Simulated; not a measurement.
**CH₆OSi: single points with varied inputs**

Aim: run CH₆OSi under a spread of inputs, and see what each costs and gives.

Program: an electronic-structure code, Gaussian basis. Level of theory: the settings change from run to run. These are calculated values, not measurements.

## Step 1: The molecule

The geometry comes from an earlier relaxation with PBE0-D4 in a triple-zeta def2 set; it is a stationary point, not always the lowest conformer.

9 atoms, charge 0, spin multiplicity 1.

Atoms are counted from 1 here; the program's logs count them from 0.

Bond lengths: C1–Si2 1.863 Å, C1–H4 1.094 Å, C1–H5 1.093 Å, C1–H6 1.093 Å, Si2–O3 1.652 Å, Si2–H7 1.483 Å, Si2–H8 1.492 Å, O3–H9 0.957 Å. Angles: Si2–C1–H4 110.2°, Si2–C1–H5 111.0°, Si2–C1–H6 111.5°, H4–C1–H5 108.1°, H4–C1–H6 107.7°, H5–C1–H6 108.2°, C1–Si2–O3 112.6°, C1–Si2–H7 110.6°, C1–Si2–H8 108.9°, O3–Si2–H7 105.0°, O3–Si2–H8 110.4°, H7–Si2–H8 109.3°, Si2–O3–H9 117.7°.

## Step 2: CCSD(T)/def2-mTZVP

This run has coordinates scaled by 1.12.

in.yaml reads:

```yaml
crystal:
  periodic: [false, false, false]
  atoms:
    - {symbol: C, position_ang: [-0.870321, 0.706465, -0.667124]}
    - {symbol: Si, position_ang: [0.558423, -0.659811, 0.001114]}
    - {symbol: O, position_ang: [1.464861, -0.065334, 1.499883]}
    - {symbol: H, position_ang: [-1.406829, 0.292915, -1.688035]}
    - {symbol: H, position_ang: [-0.357310, 1.788709, -0.917697]}
    - {symbol: H, position_ang: [-1.747556, 0.882569, 0.168732]}
    - {symbol: H, position_ang: [1.734840, -0.885386, -1.150240]}
    - {symbol: H, position_ang: [-0.193911, -2.118613, 0.315414]}
    - {symbol: H, position_ang: [0.916924, 0.006630, 2.418913]}
basis:
  gaussian: {orbitals: def2-mTZVP}
hamiltonian: {xc: {name: HF}}
correlation: {method: ccsd_t}
```

Launch:

```sh
> dft run in.yaml --threads 2 --pin off --events-out ev --progress --plain --max-ram 32768MiB --backend cpu
```

The program printed:

```text
Functional definition: HF
  name "HF"
  cite "Fock, Z. Phys. 61, 126 (1930) doi:10.1007/BF01340294"
  parent pbe
  exchange = exact_x
  correlation = 0
786 factors; integrals over basis functions are off by at most 1.2e-3 eV
mean field evaluation 1: about -11021.1659 eV, gradient 3.9e1 eV
mean field evaluation 2: about -11021.2299 eV, gradient 3.9e1 eV
mean field evaluation 4: about -11024.5396 eV, gradient 3.4e0 eV
mean field evaluation 8: about -11024.5885 eV, gradient 2.3e-1 eV
mean field evaluation 16: about -11023.1308 eV, gradient 2.8e1 eV
mean field -11024.58870377 eV, -405.1461621290 hartree, gradient 4.0e-6 eV, S^2 0.000000; 0 other end points of the search recorded, 0 dependent functions left out
7 core orbitals not correlated: weight in the atoms' cores, before any rotation towards them, 1.000 or more for the frozen orbitals, at most 0.000 for the correlated occupied ones
reference -11024.58870377 eV, -405.1461621290 hartree; 10, 10 occupied and 66, 66 virtual orbitals, 786 factors
second order -12.02464025 eV of doubles, -0.00000000 eV of singles
cycle   1  -12.39300795 eV  change   -3.7e-1 eV  update   1.0e-1
cycle   2  -12.85941610 eV  change   -4.7e-1 eV  update   3.4e-2
cycle   3  -12.99273783 eV  change   -1.3e-1 eV  update   1.7e-2
cycle   4  -12.99191730 eV  change    8.2e-4 eV  update   3.6e-3
cycle   5  -12.99373285 eV  change   -1.8e-3 eV  update   1.5e-3
cycle   6  -12.99423884 eV  change   -5.1e-4 eV  update   4.6e-4
cycle   7  -12.99400749 eV  change    2.3e-4 eV  update   2.0e-4
cycle   8  -12.99396966 eV  change    3.8e-5 eV  update   6.6e-5
cycle   9  -12.99399090 eV  change   -2.1e-5 eV  update   2.6e-5
cycle  10  -12.99398587 eV  change    5.0e-6 eV  update   9.0e-6
perturbative correction -0.45358068 eV, -0.0166687826 hartree
Total energy: -11038.03627032 eV, -405.6403510846 hartree
```

Run time: 4.4 s. Hardware: 2 threads, shared host.

T1 0.014.

## Step 3: B97M-V/STO-3G

Set apart from the defaults: density fitting with def2-universal-jkfit, a grid of angular degree 47.

in.yaml reads:

```yaml
crystal:
  periodic: [false, false, false]
  atoms:
    - {symbol: C, position_ang: [-0.777072, 0.630772, -0.595646]}
    - {symbol: Si, position_ang: [0.498592, -0.589117, 0.000995]}
    - {symbol: O, position_ang: [1.307912, -0.058334, 1.339181]}
    - {symbol: H, position_ang: [-1.256097, 0.261532, -1.507174]}
    - {symbol: H, position_ang: [-0.319027, 1.597062, -0.819373]}
    - {symbol: H, position_ang: [-1.560318, 0.788008, 0.150654]}
    - {symbol: H, position_ang: [1.548964, -0.790523, -1.027000]}
    - {symbol: H, position_ang: [-0.173135, -1.891619, 0.281620]}
    - {symbol: H, position_ang: [0.818682, 0.005920, 2.159743]}
basis:
  gaussian: {orbitals: STO-3G, fitting: {mean_field: def2-universal-jkfit}, final_grid: {core_spheres: 20, valence_spheres: 16, degree: 47}}
hamiltonian: {xc: {name: B97M-V}}
```

Same command.

The program printed, shortened:

```text
Functional definition: B97M-V
  name "B97M-V"
  cite "Mardirossian & Head-Gordon, J. Chem. Phys. 142, 074111 (2015) doi:10.1063/1.4907719"
  cite "Becke, J. Chem. Phys. 107, 8554 (1997) doi:10.1063/1.475007"
  cite "Vydrov & Van Voorhis, J. Chem. Phys. 133, 244103 (2010) doi:10.1063/1.3521275"
  # Of w^i u^j: cxij and so on, Table III.
[...]
  gx(w, u) = cx00 + cx01*u + cx02*u^2 + (cx10 + cx11*u)*w
  gss(w, u) = css00 + css02*u^2 + css10*w + (css32*w^3 + css42*w^4)*u^2
  gos(w, u) = cos00 + cos01*u + cos03*u^3 + cos10*w + cos32*w^3*u^2
[...]
      + integral(e_c_pw_mod_opposite_spin*gos(b97_w_opposite, b97_u_opposite)) + vv10(b, c)
388 factors; integrals over basis functions are off by at most 7.5e-3 eV
[...]
mean field -10926.34923850 eV, -401.5359283692 hartree, gradient 1.3e-5 eV, S^2 0.000000; 0 other end points of the search recorded, 0 dependent functions left out
reference -10926.34927178 eV, -401.5359295924 hartree; 17, 17 occupied and 8, 8 virtual orbitals, 388 factors
Total energy: -10926.34927178 eV, -401.5359295924 hartree
```

It took 1.5 s on 2 threads, shared host.

## Step 4: wB97M-V/6-31G*

This run has multiplicity 3, restricted open-shell orbitals, a grid of angular degree 11, the search for lower states set to off.

in.yaml, as its differences from that of step 3:

```diff
@@ -13,3 +13,6 @@
 basis:
-  gaussian: {orbitals: STO-3G, fitting: {mean_field: def2-universal-jkfit}, final_grid: {core_spheres: 20, valence_spheres: 16, degree: 47}}
-hamiltonian: {xc: {name: B97M-V}}
+  gaussian: {orbitals: "6-31G*", final_grid: {core_spheres: 5, valence_spheres: 4, degree: 11}}
+magnetization: {spin_polarized: false, initial_magnetization: 2}
+hamiltonian: {xc: {name: wB97M-V}}
+scf: {lower_state_search: off}
+output: {forces: true}
```

Launched as before.

The program printed, shortened:

```text
Functional definition: wB97M-V
  name "wB97M-V"
  cite "Mardirossian & Head-Gordon, J. Chem. Phys. 144, 214110 (2016) doi:10.1063/1.4952647"
  cite "Becke, J. Chem. Phys. 107, 8554 (1997) doi:10.1063/1.475007"
  cite "Vydrov & Van Voorhis, J. Chem. Phys. 133, 244103 (2010) doi:10.1063/1.3521275"
  # Of w^i u^j: cxij and so on, Table III.
[...]
  gx(w, u) = 1 - cx + cx01*u + cx10*w
  gss(w, u) = css00 + css04*u^4 + css10*w + css20*w^2 + css43*w^4*u^3
  gos(w, u) = cos00 + cos10*w + (cos20 + cos21*u)*w^2 + (cos60 + cos61*u)*w^6
[...]
      + integral(e_c_pw_mod_opposite_spin*gos(b97_w_opposite, b97_u_opposite)) + vv10(b, c)
[...]
624 factors; integrals over basis functions are off by at most 7.9e-4 eV
193 factors; integrals over basis functions are off by at most 4.4e-6 eV
[...]
Atom 0 at    -0.777072     0.630772    -0.595646 Å, force    -1.429152     1.106077    -0.392172 eV/Å
Atom 1 at     0.498592    -0.589117     0.000995 Å, force    -0.419736    -2.176780    -2.276986 eV/Å
Atom 2 at     1.307912    -0.058334     1.339181 Å, force     4.169691     1.109277    -0.848944 eV/Å
Atom 3 at    -1.256097     0.261532    -1.507174 Å, force     0.044053    -0.099475    -0.123975 eV/Å
Atom 4 at    -0.319027     1.597062    -0.819373 Å, force     0.244342    -0.090803     0.084443 eV/Å
Atom 5 at    -1.560318     0.788008     0.150654 Å, force     0.117994    -0.072091     0.054647 eV/Å
Atom 6 at     1.548964    -0.790523    -1.027000 Å, force    -0.088883     0.150840     0.138698 eV/Å
Atom 7 at    -0.173135    -1.891619     0.281620 Å, force    -0.238983    -0.039970     0.044069 eV/Å
Atom 8 at     0.818682     0.005920     2.159743 Å, force    -2.399326     0.112925     3.320221 eV/Å
Dipole moment:    -0.304030     0.197504    -0.092765 e Å
Checks for a lower state left out: stability, starts, cluster_reference, orbital_swaps, neighbouring_geometries, increment
```

Wall time 4.3 s (2 threads, shared host).

Largest force 4.397 eV/Å, dipole 1.80 D.

## Step 5: PBE-QIDH/6-31++G**

Set apart from the defaults: charge +1, multiplicity 2, high accuracy.

in.yaml, as its differences from that of step 4:

```diff
@@ -13,6 +13,7 @@
 basis:
-  gaussian: {orbitals: "6-31G*", final_grid: {core_spheres: 5, valence_spheres: 4, degree: 11}}
-magnetization: {spin_polarized: false, initial_magnetization: 2}
-hamiltonian: {xc: {name: wB97M-V}}
-scf: {lower_state_search: off}
+  gaussian: {orbitals: "6-31++G**"}
+total_charge: 1
+magnetization: {spin_polarized: true, initial_magnetization: 1}
+hamiltonian: {xc: {name: PBE-QIDH}}
+accuracy: high
 output: {forces: true}
```

The command is unchanged.

The program printed, shortened:

```text
Functional definition: PBE-QIDH
  name "PBE-QIDH"
  cite "Brémond, Sancho-García, Pérez-Jiménez & Adamo, J. Chem. Phys. 141, 031101 (2014) doi:10.1063/1.4890314"
  cite "Perdew, Burke & Ernzerhof, Phys. Rev. Lett. 77, 3865 (1996) doi:10.1103/PhysRevLett.77.3865"
[...]
2089 factors; integrals over basis functions are off by at most 3.5e-9 eV
[...]
mean field -11034.47815143 eV, -405.5095926271 hartree, gradient 4.9e-8 eV, S^2 0.779973; 6 other end points of the search recorded, 0 dependent functions left out
7 core orbitals not correlated: weight in the atoms' cores, before any rotation towards them, 1.000 or more for the frozen orbitals, at most 0.000 for the correlated occupied ones
reference -11034.47815500 eV, -405.5095927582 hartree; 10, 9 occupied and 80, 81 virtual orbitals, 2089 factors
second order -13.15064988 eV of doubles, -0.00000000 eV of singles
[...]
Total energy: -11038.86170496 eV, -405.6706852480 hartree
Atom 0 at    -0.777072     0.630772    -0.595646 Å, force    -3.709003     3.012748    -1.318790 eV/Å
Atom 1 at     0.498592    -0.589117     0.000995 Å, force     4.327234    -2.221325     1.329466 eV/Å
Atom 2 at     1.307912    -0.058334     1.339181 Å, force    -1.318636     0.010123    -1.420339 eV/Å
Atom 3 at    -1.256097     0.261532    -1.507174 Å, force     0.541412    -0.777989     0.082481 eV/Å
Atom 4 at    -0.319027     1.597062    -0.819373 Å, force     0.946584    -0.372408     0.310452 eV/Å
Atom 5 at    -1.560318     0.788008     0.150654 Å, force     0.393334    -0.495382     0.398852 eV/Å
Atom 6 at     1.548964    -0.790523    -1.027000 Å, force    -0.442361     0.509058    -0.024193 eV/Å
Atom 7 at    -0.173135    -1.891619     0.281620 Å, force    -0.858974     0.372838     0.106272 eV/Å
Atom 8 at     0.818682     0.005920     2.159743 Å, force     0.120410    -0.037665     0.535800 eV/Å
Dipole moment:    -0.754192     0.096252    -0.203882 e Å
```

Run time: 58 s. Hardware: 2 threads, shared host; peak memory 0.84 GiB.

Largest force 5.042 eV/Å, ⟨S²⟩ 0.780.

## Step 6: B2GP-PLYP/6-31G

Set apart from the defaults: charge -1, multiplicity 2.

in.yaml, as its differences from that of step 5:

```diff
@@ -13,7 +13,5 @@
 basis:
-  gaussian: {orbitals: "6-31++G**"}
-total_charge: 1
+  gaussian: {orbitals: 6-31G}
+total_charge: -1
 magnetization: {spin_polarized: true, initial_magnetization: 1}
-hamiltonian: {xc: {name: PBE-QIDH}}
-accuracy: high
-output: {forces: true}
+hamiltonian: {xc: {name: B2GP-PLYP}}
```

Launched as before.

The program printed, shortened:

```text
Functional definition: B2GP-PLYP
  name "B2GP-PLYP"
  cite "Karton, Tarnopolsky, Lamère, Schatz & Martin, J. Phys. Chem. A 112, 12868 (2008) doi:10.1021/jp801805p"
  cite "Becke, Phys. Rev. A 38, 3098 (1988) doi:10.1103/PhysRevA.38.3098"
  cite "Lee, Yang & Parr, Phys. Rev. B 37, 785 (1988) doi:10.1103/PhysRevB.37.785"
[...]
534 factors; integrals over basis functions are off by at most 2.7e-4 eV
[...]
mean field -11040.63249372 eV, -405.7357605347 hartree, gradient 4.9e-6 eV, S^2 0.753366; 2 other end points of the search recorded, 0 dependent functions left out
7 core orbitals not correlated: weight in the atoms' cores, before any rotation towards them, 1.000 or more for the frozen orbitals, at most 0.000 for the correlated occupied ones
reference -11040.63260492 eV, -405.7357646213 hartree; 11, 10 occupied and 25, 26 virtual orbitals, 534 factors
second order -8.99606793 eV of doubles, -0.00000000 eV of singles
Total energy: -11043.87118937 eV, -405.8547804048 hartree
```

It took 4.3 s on 2 threads, shared host.

⟨S²⟩ 0.753.

[end of part 1 of 2]
